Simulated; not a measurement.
Computed properties of Na

Na:
```
Na
1.0
   -2.04028     2.04028     2.04028
    2.04028    -2.04028     2.04028
    2.04028     2.04028    -2.04028
Na
1
Cartesian
  0.00000   0.00000   0.00000
```

Space group Im-3m (No. 229), bcc (W type); conventional cell a = 4.081 Å, b = 4.081 Å, c = 4.081 Å, α = 90.00°, β = 90.00°, γ = 90.00°.

Method: the unnamed program at the PBE+D3(BJ) level (PAW). Structure relaxed to zero pressure with the same functional. Other levels are named where they apply.

### Cell and energy

| Item | Value |
|---|---|
| Volume per atom | 33.97 Å³ |
| Density | 1.12 g/cm³ |

### Electronic structure

| Item | Value |
|---|---|
| Electronic character | metallic (no gap) |
| Density of states at the Fermi level | 0.45 states/eV per atom (mean over ±0.08 eV) |

### Mechanics

| Item | Result |
|---|---|
| Bulk modulus (Birch–Murnaghan fit) | 8.9 GPa |
| Pressure derivative B′ | 3.6 |
| Elastic constants (relaxed ions, GPa) | C11 = 10.1, C12 = 8.3, C44 = 7.0 |
| Mechanical stability | stable (all eigenvalues of C positive) |
| Hill bulk and shear moduli | 8.9 and 3.2 GPa |
| Young's modulus | 8.7 GPa |
| Poisson's ratio | 0.34 |
| Debye temperature from the elastic constants | 175 K |

Measured values beside these (the calculation is for a static lattice, so differences also hold thermal and zero-point effects unless the basis says static lattice):

| quantity | measured | PBE+D3(BJ) | basis and source |
|---|---|---|---|
| a (Å) | 4.214 | 4.081 | static lattice; 0 K; static lattice: zero-point anharmonic expansion removed; as given in Daniel Mejia-Rodriguez, S. B. Trickey, Physical review. B. (2018), arXiv:1807.09216 |
| B₀ (GPa) | 7.9 | 8.9 | static lattice; 0 K; 0 K value with the zero-point phonon effect removed; as given in Daniel Mejia-Rodriguez, S. B. Trickey, Physical review. B. (2018), arXiv:1807.09216 |
| C11 (GPa) | 8.2 | 10.1 | temperature not stated; as given in arXiv:1601.06701 |
| C12 (GPa) | 6.7 | 8.3 | temperature not stated; as given in arXiv:1601.06701 |
| C44 (GPa) | 5.5 | 7.0 | temperature not stated; as given in arXiv:1601.06701 |

The PBE+D3(BJ) relaxation kept the symmetry of its start. The pairwise dispersion correction was not fitted to metals. As this level gives no gap, shear constants depend on the k-mesh and smearing (Fermi–Dirac, 0.1 eV here).

Potentials: the later of the program's two PAW sets.
